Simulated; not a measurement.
## hcp Sc

The numbers are results of r²SCAN (plane waves, PAW), not measurements.

Run with plane-wave cutoff 600 eV, 24×24×12 k mesh (along the axes of the cell as run), Fermi–Dirac smearing 0.022 eV (set by the program), scalar-relativistic PAW data made under PBE.

Cell (measured lattice):

```yaml
crystal:
  lattice:
    - [3.30890, 0.00000, 0.00000]
    - [-1.65445, 2.86559, 0.00000]
    - [0.00000, 0.00000, 5.26800]
  atoms:
    - { symbol: Sc, position: [0.66667, 0.33333, 0.75000] }
    - { symbol: Sc, position: [0.33333, 0.66667, 0.25000] }
```

```yaml
elastic constant C11: 100 GPa
elastic constant C12: 43.6 GPa
elastic constant C13: 29.6 GPa
elastic constant C33: 89.2 GPa
elastic constant C44: 21.7 GPa
elastic constant C66: 28.3 GPa
Voigt–Reuss–Hill bulk modulus: 54.7 GPa
Voigt–Reuss–Hill shear modulus (Hill average): 26.4 GPa
young_modulus: 68.2 GPa
poisson_ratio: 0.292
```

Measured, for comparison: elastic constant C11 99 GPa, elastic constant C13 29 GPa, elastic constant C33 107 GPa, elastic constant C44 28 GPa (temperature not stated, no zero-point or thermal correction; as tabulated in Mehl and Papaconstantopoulos (1996), arXiv:mtrl-th/9602003). Computed (rounded) less measured: elastic constant C11 +1 %, elastic constant C13 +2 %, elastic constant C33 -17 %, elastic constant C44 -23 %. A static lattice is as a rule a little smaller and stiffer than an uncorrected measurement, which narrows the difference in the elastic constant C11, elastic constant C13 and would widen misses of the other sign.

Note: the cell isn't this level's own, so it is under some stress, which shifts stiffness and frequencies.

Elastic constants are with the ions relaxed.

The computed numbers hold no vibrational or temperature effects.

The program is a first-principles code.
